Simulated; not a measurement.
# SiP (quartet): correlated methods under varied settings at distance Si1–P2 = 5.138 Å

Aim: run SiP (quartet) at one geometry under a spread of methods and options, and see what each costs and gives.

Program: an electronic-structure code, Gaussian basis. Level of theory: the settings change from run to run. These are calculated values, not measurements.

25 further runs of the same task are left out: 19 that didn't finish, 6 set aside as unsound or not needed.

### 1 The system

The geometry derives from a PBE0/def2-TZVP stationary point (not a proven minimum). One bond is set to the value named and the two fragments are kept rigid.

2 atoms, charge 0, spin multiplicity 4.

Atoms are counted from 1 here; the program's logs count them from 0.

No contacts short enough for the rule that draws bonds.

Coordinates:

| atom | x (Å) | y (Å) | z (Å) |
| --- | --- | --- | --- |
| Si1 | 0.00000 | 0.00000 | 0.00000 |
| P2 | 0.00000 | 0.00000 | 5.13800 |

### 2 HF/6-31G

in.yaml reads:

```yaml
crystal:
  periodic: [false, false, false]
  atoms:
    - {symbol: Si, position_ang: [0.000000, 0.000000, 0.000000]}
    - {symbol: P, position_ang: [0.000000, 0.000000, 5.138000]}
basis:
  gaussian: {orbitals: 6-31G}
magnetization: {spin_polarized: false, initial_magnetization: 3}
hamiltonian: {xc: hf}
output: {forces: true, orbitals: {seedname: orbitals}}
```

Run with:

```sh
dft run in.yaml --threads 1 --pin off --events-out ev --progress --plain --max-ram 2393MiB
```

The log of the run:

```text
Functional definition: HF
  name "HF"
  cite "Fock, Z. Phys. 61, 126 (1930) doi:10.1007/BF01340294"
  parent pbe
  exchange = exact_x
  correlation = 0
280 factors; integrals over basis functions are off by at most 3.7e-4 eV
mean field evaluation 1: about -17123.5275 eV, gradient 1.2e1 eV
mean field evaluation 2: about -17123.5275 eV, gradient 1.2e1 eV
mean field evaluation 4: about -17124.0402 eV, gradient 9.9e0 eV
mean field evaluation 8: about -17124.0506 eV, gradient 9.8e0 eV
mean field evaluation 16: about -17126.2287 eV, gradient 2.0e-5 eV
mean field evaluation 32: about -17105.8137 eV, gradient 9.2e0 eV
mean field evaluation 64: about -17127.5039 eV, gradient 1.2e-1 eV
mean field evaluation 96: about -17128.4263 eV, gradient 6.3e-4 eV
mean field evaluation 128: about -17127.4798 eV, gradient 1.3e0 eV
mean field evaluation 160: about -17128.4263 eV, gradient 1.8e-3 eV
mean field evaluation 192: about -17128.4264 eV, gradient 1.9e-1 eV
mean field -17128.42969187 eV, -629.4581811095 hartree, gradient 3.0e-6 eV, S^2 3.750000; 7 other end points of the search recorded, 0 dependent functions left out
the calculation of the forces begins
reference -17128.42969187 eV, -629.4581811095 hartree; 16, 13 occupied and 10, 13 virtual orbitals, 280 factors
Total energy: -17128.42969187 eV, -629.4581811095 hartree
Atom 0 at     0.000000     0.000000     0.000000 Å, force     0.000000    -0.000000     0.002508 eV/Å
Atom 1 at     0.000000     0.000000     5.138000 Å, force    -0.000000     0.000000    -0.002508 eV/Å
Dipole moment:    -0.000000     0.000000     0.012928 e Å
```

It took 0.57 s on 1 thread of Arm Neoverse V2, shared host.

### 3 CCSDT(Q)/B on ROHF/6-31G

Edit in.yaml of step 2 so:

```diff
@@ -8,3 +8,3 @@
 magnetization: {spin_polarized: false, initial_magnetization: 3}
-hamiltonian: {xc: hf}
-output: {forces: true, orbitals: {seedname: orbitals}}
+correlation: {method: ccsdt_q_b, electrons: outside_noble_gas}
+output: {forces: true}
```

Same command.

The log of the run:

```text
Functional definition: HF
  name "HF"
  cite "Fock, Z. Phys. 61, 126 (1930) doi:10.1007/BF01340294"
  parent pbe
  exchange = exact_x
  correlation = 0
476 factors; integrals over basis functions are off by at most 5.1e-8 eV
mean field evaluation 1: about -17123.5274 eV, gradient 1.2e1 eV
mean field evaluation 2: about -17123.5275 eV, gradient 1.2e1 eV
mean field evaluation 4: about -17124.0404 eV, gradient 9.9e0 eV
mean field evaluation 8: about -17124.0508 eV, gradient 9.8e0 eV
mean field evaluation 16: about -17126.2287 eV, gradient 9.1e-7 eV
mean field evaluation 32: about -17128.4297 eV, gradient 4.2e-4 eV
mean field evaluation 64: about -17128.4263 eV, gradient 4.1e-6 eV
mean field evaluation 96: about -17128.4263 eV, gradient 3.5e-4 eV
mean field evaluation 128: about -17128.4297 eV, gradient 3.1e-3 eV
mean field evaluation 160: about -17128.4301 eV, gradient 5.9e-3 eV
mean field evaluation 192: about -17128.4291 eV, gradient 3.2e-3 eV
mean field evaluation 224: about -17127.5184 eV, gradient 1.7e-1 eV
mean field evaluation 256: about -17127.4793 eV, gradient 4.5e-1 eV
mean field evaluation 288: about -17128.4263 eV, gradient 7.5e-6 eV
mean field evaluation 320: about -17128.4241 eV, gradient 4.6e-1 eV
mean field evaluation 352: about -17127.4976 eV, gradient 7.4e-4 eV
mean field evaluation 384: about -17127.5337 eV, gradient 5.9e-3 eV
mean field evaluation 416: about -17127.5001 eV, gradient 8.4e-2 eV
mean field evaluation 448: about -17127.4829 eV, gradient 3.6e-1 eV
mean field evaluation 480: about -17124.3073 eV, gradient 4.6e0 eV
mean field evaluation 512: about -17124.2558 eV, gradient 3.5e-3 eV
mean field evaluation 544: about -17128.4263 eV, gradient 1.9e-3 eV
mean field evaluation 576: about -17127.4883 eV, gradient 4.4e-2 eV
mean field evaluation 608: about -17127.4721 eV, gradient 3.7e-1 eV
mean field evaluation 640: about -17127.4853 eV, gradient 2.4e-3 eV
mean field evaluation 672: about -17127.5197 eV, gradient 6.6e-3 eV
mean field evaluation 704: about -17125.9209 eV, gradient 4.6e0 eV
mean field evaluation 736: about -17124.2609 eV, gradient 2.3e-4 eV
mean field evaluation 768: about -17127.4744 eV, gradient 7.3e-2 eV
mean field evaluation 800: about -17127.4860 eV, gradient 3.5e-1 eV
mean field evaluation 832: about -17124.2869 eV, gradient 2.9e-1 eV
mean field evaluation 864: about -17124.1497 eV, gradient 1.1e0 eV
mean field evaluation 896: about -17128.3231 eV, gradient 2.8e0 eV
mean field evaluation 928: about -17127.4853 eV, gradient 9.6e-4 eV
mean field evaluation 960: about -17127.4988 eV, gradient 3.9e-2 eV
mean field evaluation 992: about -17127.4785 eV, gradient 5.3e-1 eV
mean field evaluation 1024: about -17127.5004 eV, gradient 3.4e-4 eV
mean field evaluation 1056: about -17127.4986 eV, gradient 3.0e-2 eV
mean field evaluation 1088: about -17127.5334 eV, gradient 1.4e-1 eV
mean field evaluation 1120: about -17127.4738 eV, gradient 5.8e-2 eV
mean field evaluation 1152: about -17127.4442 eV, gradient 2.1e0 eV
mean field evaluation 1184: about -17127.4853 eV, gradient 4.5e-3 eV
mean field evaluation 1216: about -17127.4994 eV, gradient 1.0e-1 eV
mean field evaluation 1248: about -17125.0463 eV, gradient 2.7e0 eV
mean field evaluation 1280: about -17128.4297 eV, gradient 1.6e-3 eV
mean field evaluation 1312: about -17127.4808 eV, gradient 2.8e-2 eV
mean field evaluation 1344: about -17127.4893 eV, gradient 8.2e-2 eV
mean field evaluation 1376: about -17127.4239 eV, gradient 2.4e0 eV
mean field evaluation 1408: about -17127.4976 eV, gradient 5.0e-3 eV
mean field evaluation 1440: about -17125.3070 eV, gradient 4.2e-3 eV
mean field -17128.42970883 eV, -629.4581817328 hartree, gradient 2.9e-6 eV, S^2 3.750000; 24 other end points of the search recorded, 0 dependent functions left out
mean field evaluation 1472: about -17125.3361 eV, gradient 6.0e0 eV
mean field evaluation 1504: about -17129.5031 eV, gradient 2.5e-6 eV
mean field evaluation 1536: about -17129.5016 eV, gradient 7.7e-2 eV
mean field evaluation 1568: about -17129.5031 eV, gradient 7.0e-5 eV
mean field evaluation 1600: about -17129.5018 eV, gradient 4.9e-1 eV
mean field evaluation 1632: about -17129.4939 eV, gradient 6.2e-3 eV
mean field evaluation 1664: about -17128.7652 eV, gradient 9.5e-3 eV
mean field evaluation 1696: about -17128.4226 eV, gradient 8.5e-1 eV
mean field evaluation 1728: about -17128.7545 eV, gradient 5.9e-4 eV
mean field evaluation 1760: about -17130.0443 eV, gradient 1.4e-2 eV
mean field evaluation 1792: about -17125.6825 eV, gradient 1.8e-4 eV
determinant -17128.42970883 eV, -629.4581817328 hartree, with singles and doubles -17129.97905690 eV, -629.5151192243 hartree
determinant -17128.42630557 eV, -629.4580566653 hartree, with singles and doubles -17129.98251597 eV, -629.5152463429 hartree
determinant -17127.53371838 eV, -629.4252546911 hartree, with singles and doubles -17129.11880719 eV, -629.4835056307 hartree
determinant -17127.51965685 eV, -629.4247379395 hartree, with singles and doubles -17129.11496168 eV, -629.4833643105 hartree
determinant -17127.51490147 eV, -629.4245631823 hartree, with singles and doubles -17129.11179764 eV, -629.4832480343 hartree
determinant -17127.50036809 eV, -629.4240290907 hartree, with singles and doubles -17129.14867837 eV, -629.4846033760 hartree
determinant -17127.49763843 eV, -629.4239287773 hartree, with singles and doubles -17129.14089449 eV, -629.4843173238 hartree
determinant -17127.48833827 eV, -629.4235870030 hartree, with singles and doubles -17129.14313947 eV, -629.4843998253 hartree
determinant -17127.48527778 eV, -629.4234745321 hartree, with singles and doubles -17129.12758440 eV, -629.4838281870 hartree
determinant -17127.48076067 eV, -629.4233085312 hartree, with singles and doubles -17129.12701556 eV, -629.4838072824 hartree
determinant -17127.47316420 eV, -629.4230293660 hartree, with singles and doubles -17129.14248570 eV, -629.4843757998 hartree
determinant -17126.22867341 eV, -629.3772951729 hartree, with singles and doubles -17129.74545002 eV, -629.5065343297 hartree
determinant -17126.22867341 eV, -629.3772951729 hartree, with singles and doubles -17129.74544967 eV, -629.5065343171 hartree
determinant -17125.30697507 eV, -629.3434233837 hartree, with singles and doubles -17128.50844030 eV, -629.4610750609 hartree
determinant -17125.22042616 eV, -629.3402427699 hartree, with singles and doubles -17129.20071423 eV, -629.4865156587 hartree
determinant -17128.42970883 eV, -629.4581817328 hartree, with singles and doubles -17129.98847536 eV, -629.5154653463 hartree
determinant -17128.42630557 eV, -629.4580566653 hartree, with singles and doubles -17129.98655870 eV, -629.5153949104 hartree
determinant -17126.22867341 eV, -629.3772951729 hartree, with singles and doubles -17131.00312567 eV, -629.5527530572 hartree
determinant -17126.22867341 eV, -629.3772951729 hartree, with singles and doubles -17131.00311798 eV, -629.5527527746 hartree
mean field evaluation 1824: about -17125.8415 eV, gradient 5.4e0 eV
unrestricted determinant -17129.50312822 eV, -629.4976291680 hartree, S^2 4.7464
10 core orbitals not correlated: weight in the atoms' cores, before any rotation towards them, 1.000 or more for the frozen orbitals, at most 0.000 for the correlated occupied ones
reference -17126.22867341 eV, -629.3772951729 hartree; 6, 3 occupied and 10, 13 virtual orbitals, 476 factors
second order -2.65636313 eV of doubles, -0.01979573 eV of singles
cycle   1  -2.27189909 eV  change   -7.7e-1 eV  update   1.5e-1
cycle   2  -2.75930390 eV  change   -4.9e-1 eV  update   1.3e-1
cycle   3  -3.10955671 eV  change   -3.5e-1 eV  update   1.2e-1
cycle   4  -3.38094659 eV  change   -2.7e-1 eV  update   1.0e-1
cycle   5  -3.59934714 eV  change   -2.2e-1 eV  update   9.1e-2
cycle   6  -3.77782607 eV  change   -1.8e-1 eV  update   8.0e-2
cycle   7  -3.92414585 eV  change   -1.5e-1 eV  update   7.1e-2
cycle   8  -4.04380967 eV  change   -1.2e-1 eV  update   6.3e-2
cycle   9  -4.14127689 eV  change   -9.7e-2 eV  update   5.6e-2
cycle  10  -4.22040459 eV  change   -7.9e-2 eV  update   5.1e-2
cycle  11  -4.54024870 eV  change   -3.2e-1 eV  update   4.7e-2
cycle  12  -4.20418616 eV  change    3.4e-1 eV  update   3.6e-2
cycle  13  -4.26226670 eV  change   -5.8e-2 eV  update   4.9e-2
cycle  14  -4.00435140 eV  change    2.6e-1 eV  update   4.6e-2
cycle  15  -4.16253260 eV  change   -1.6e-1 eV  update   5.8e-2
cycle  16  -4.24469783 eV  change   -8.2e-2 eV  update   4.9e-2
cycle  17  -3.85796207 eV  change    3.9e-1 eV  update   4.5e-2
cycle  18  -3.98337684 eV  change   -1.3e-1 eV  update   5.6e-2
cycle  19  -4.05932423 eV  change   -7.6e-2 eV  update   5.1e-2
cycle  20  -3.94880938 eV  change    1.1e-1 eV  update   4.9e-2
cycle  21  -4.15466576 eV  change   -2.1e-1 eV  update   6.4e-2
cycle  22  -3.98559326 eV  change    1.7e-1 eV  update   5.0e-2
cycle  23  -4.19625775 eV  change   -2.1e-1 eV  update   6.7e-2
cycle  24  -4.28058832 eV  change   -8.4e-2 eV  update   5.2e-2
cycle  25  -4.49478636 eV  change   -2.1e-1 eV  update   4.8e-2
cycle  26  -4.53098569 eV  change   -3.6e-2 eV  update   3.9e-2
cycle  27  -4.68101593 eV  change   -1.5e-1 eV  update   3.4e-2
cycle  28  -4.51979776 eV  change    1.6e-1 eV  update   2.6e-2
cycle  29  -4.48165438 eV  change    3.8e-2 eV  update   3.1e-2
cycle  30  -4.54256190 eV  change   -6.1e-2 eV  update   3.4e-2
cycle  31  -4.68191847 eV  change   -1.4e-1 eV  update   3.1e-2
cycle  32  -4.93954247 eV  change   -2.6e-1 eV  update   2.4e-2
cycle  33  -4.85030192 eV  change    8.9e-2 eV  update   9.0e-3
cycle  34  -4.90098059 eV  change   -5.1e-2 eV  update   5.0e-3
cycle  35  -4.88917527 eV  change    1.2e-2 eV  update   1.7e-3
cycle  36  -4.88909875 eV  change    7.7e-5 eV  update   6.6e-4
cycle  37  -4.89083161 eV  change   -1.7e-3 eV  update   2.9e-4
cycle  38  -4.88887486 eV  change    2.0e-3 eV  update   1.9e-4
cycle  39  -4.88955463 eV  change   -6.8e-4 eV  update   1.4e-4
cycle  40  -4.88978828 eV  change   -2.3e-4 eV  update   8.3e-5
cycle  41  -4.88970033 eV  change    8.8e-5 eV  update   7.4e-5
cycle  42  -4.88970704 eV  change   -6.7e-6 eV  update   7.0e-5
cycle  43  -4.88971062 eV  change   -3.6e-6 eV  update   6.9e-5
cycle  44  -4.88971063 eV  change   -7.0e-9 eV  update   6.7e-5
cycle  45  -4.88970824 eV  change    2.4e-6 eV  update   6.7e-5
cycle  46  -4.88970471 eV  change    3.5e-6 eV  update   6.7e-5
cycle  47  -4.88970729 eV  change   -2.6e-6 eV  update   6.7e-5
cycle  48  -4.88970596 eV  change    1.3e-6 eV  update   6.7e-5
cycle  49  -4.88970453 eV  change    1.4e-6 eV  update   6.7e-5
cycle  50  -4.88970988 eV  change   -5.4e-6 eV  update   6.7e-5
cycle  51  -4.88970688 eV  change    3.0e-6 eV  update   6.7e-5
cycle  52  -4.88971210 eV  change   -5.2e-6 eV  update   6.7e-5
cycle  53  -4.88971935 eV  change   -7.3e-6 eV  update   6.7e-5
cycle  54  -4.88971651 eV  change    2.8e-6 eV  update   6.7e-5
cycle  55  -4.88973113 eV  change   -1.5e-5 eV  update   6.7e-5
cycle  56  -4.88973222 eV  change   -1.1e-6 eV  update   6.7e-5
cycle  57  -4.88973257 eV  change   -3.5e-7 eV  update   6.7e-5
cycle  58  -4.88973579 eV  change   -3.2e-6 eV  update   6.7e-5
cycle  59  -4.88974982 eV  change   -1.4e-5 eV  update   6.7e-5
cycle  60  -4.88975993 eV  change   -1.0e-5 eV  update   6.7e-5
cycle  61  -4.88973877 eV  change    2.1e-5 eV  update   6.7e-5
cycle  62  -4.88971246 eV  change    2.6e-5 eV  update   6.6e-5
cycle  63  -4.88971510 eV  change   -2.6e-6 eV  update   6.6e-5
cycle  64  -4.88971505 eV  change    4.6e-8 eV  update   6.6e-5
cycle  65  -4.88972836 eV  change   -1.3e-5 eV  update   6.6e-5
cycle  66  -4.88973298 eV  change   -4.6e-6 eV  update   6.6e-5
cycle  67  -4.88973889 eV  change   -5.9e-6 eV  update   6.7e-5
cycle  68  -4.88970792 eV  change    3.1e-5 eV  update   6.7e-5
cycle  69  -4.88970852 eV  change   -6.0e-7 eV  update   6.7e-5
cycle  70  -4.88971834 eV  change   -9.8e-6 eV  update   6.7e-5
cycle  71  -4.88970797 eV  change    1.0e-5 eV  update   6.7e-5
cycle  72  -4.88970360 eV  change    4.4e-6 eV  update   6.7e-5
cycle  73  -4.88970010 eV  change    3.5e-6 eV  update   6.7e-5
cycle  74  -4.88972334 eV  change   -2.3e-5 eV  update   6.7e-5
cycle  75  -4.89008941 eV  change   -3.7e-4 eV  update   6.5e-5
cycle  76  -4.89012790 eV  change   -3.8e-5 eV  update   8.7e-5
cycle  77  -4.89016382 eV  change   -3.6e-5 eV  update   9.1e-5
cycle  78  -4.89004335 eV  change    1.2e-4 eV  update   9.4e-5
cycle  79  -4.89187026 eV  change   -1.8e-3 eV  update   8.1e-5
cycle  80  -4.89155232 eV  change    3.2e-4 eV  update   3.3e-4
cycle  81  -4.89139388 eV  change    1.6e-4 eV  update   2.9e-4
cycle  82  -4.89149534 eV  change   -1.0e-4 eV  update   2.6e-4
cycle  83  -4.89064919 eV  change    8.5e-4 eV  update   2.7e-4
cycle  84  -4.89029299 eV  change    3.6e-4 eV  update   1.5e-4
cycle  85  -4.88992268 eV  change    3.7e-4 eV  update   1.0e-4
cycle  86  -4.88967859 eV  change    2.4e-4 eV  update   6.2e-5
cycle  87  -4.89021194 eV  change   -5.3e-4 eV  update   4.8e-5
cycle  88  -4.88942631 eV  change    7.9e-4 eV  update   9.7e-5
cycle  89  -4.89126495 eV  change   -1.8e-3 eV  update   5.4e-5
cycle  90  -4.89005383 eV  change    1.2e-3 eV  update   2.5e-4
cycle  91  -4.88985835 eV  change    2.0e-4 eV  update   7.8e-5
cycle  92  -4.88913129 eV  change    7.3e-4 eV  update   5.3e-5
cycle  93  -4.88890018 eV  change    2.3e-4 eV  update   8.8e-5
cycle  94  -4.88865185 eV  change    2.5e-4 eV  update   1.1e-4
cycle  95  -4.88891290 eV  change   -2.6e-4 eV  update   1.5e-4
cycle  96  -4.88911184 eV  change   -2.0e-4 eV  update   1.1e-4
cycle  97  -4.88985811 eV  change   -7.5e-4 eV  update   9.9e-5
cycle  98  -4.88769777 eV  change    2.2e-3 eV  update   5.2e-5
cycle  99  -4.89023257 eV  change   -2.5e-3 eV  update   3.2e-4
cycle 100  -4.88890294 eV  change    1.3e-3 eV  update   1.1e-4
cycle 101  -4.88987050 eV  change   -9.7e-4 eV  update   1.0e-4
cycle 102  -4.88934777 eV  change    5.2e-4 eV  update   6.6e-5
cycle 103  -4.88963409 eV  change   -2.9e-4 eV  update   6.9e-5
cycle 104  -4.88938752 eV  change    2.5e-4 eV  update   3.4e-5
cycle 105  -4.88970089 eV  change   -3.1e-4 eV  update   3.0e-5
cycle 106  -4.88938922 eV  change    3.1e-4 eV  update   2.9e-5
cycle 107  -4.88952914 eV  change   -1.4e-4 eV  update   2.2e-5
cycle 108  -4.88938956 eV  change    1.4e-4 eV  update   1.1e-5
cycle 109  -4.88957996 eV  change   -1.9e-4 eV  update   2.1e-5
cycle 110  -4.88951760 eV  change    6.2e-5 eV  update   9.4e-6
cycle 111  -4.88952113 eV  change   -3.5e-6 eV  update   1.2e-6
cycle 112  -4.88952081 eV  change    3.2e-7 eV  update   2.1e-6
cycle 113  -4.88952082 eV  change   -1.7e-8 eV  update   2.0e-6
cycle 114  -4.88951914 eV  change    1.7e-6 eV  update   2.6e-6
cycle 115  -4.88951977 eV  change   -6.3e-7 eV  update   1.2e-6
cycle 116  -4.88951928 eV  change    4.8e-7 eV  update   5.6e-7
cycle 117  -4.88951910 eV  change    1.9e-7 eV  update   1.1e-7
cycle 118  -4.88951929 eV  change   -1.9e-7 eV  update   1.4e-7
cycle 119  -4.88951930 eV  change   -1.9e-8 eV  update   1.3e-7
cycle 120  -4.88951923 eV  change    7.3e-8 eV  update   9.7e-8
cycle 121  -4.88951919 eV  change    4.5e-8 eV  update   2.8e-7
cycle 122  -4.88951916 eV  change    2.5e-8 eV  update   2.1e-7
cycle 123  -4.88951915 eV  change    9.3e-9 eV  update   7.1e-8
cycle 124  -4.88951915 eV  change    2.1e-9 eV  update   2.4e-8
perturbative correction -0.00944503 eV, -0.0003470985 hartree
WARN: these amplitudes may be one of several solutions (largest doubles amplitude 0.94, level shift 5.82 eV)
the calculation of the forces begins
Total energy: -17131.12763759 eV, -629.5573287859 hartree
Atom 0 at     0.000000     0.000000     0.000000 Å, force     0.000000     0.000000     0.019701 eV/Å
Atom 1 at     0.000000     0.000000     5.138000 Å, force     0.000000     0.000000    -0.019701 eV/Å
Dipole moment:     0.000000    -0.000000     0.034715 e Å
```

Wall time 24 s (1 thread of Arm Neoverse V2, shared host).

From the report: correlation -4.8990 eV; T1 0.150; largest double amplitude 0.94. The report flags that the cluster equations may have other roots.

[end of part 1 of 2]
